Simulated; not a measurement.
### Question
MgB$_{2}$ in space group P6/mmm (No. 191; Mg on 1a, B on 2d) is relaxed with the unnamed program at the PBE level (PAW). What lattice parameters of the conventional cell result?

### Answer
a = 3.072 Å, c = 3.536 Å.

### Question
Is it a metal or does it have a gap at this level?

### Answer
No gap at this level.

Measured, for comparison: a (Å) 3.083 [room temperature; 300 K; as given in I. Loa, K. Kunc, K. Syassen et al., Physical review. B, Condensed matter (2002), arXiv:cond-mat/0206051] against 3.072; c (Å) 3.521 [room temperature; 300 K; as given in I. Loa, K. Kunc, K. Syassen et al., Physical review. B, Condensed matter (2002), arXiv:cond-mat/0206051] against 3.536. The calculation is for a static lattice.

Symmetry was held in the PBE relaxation.

Potentials: the later of the program's two PAW sets.
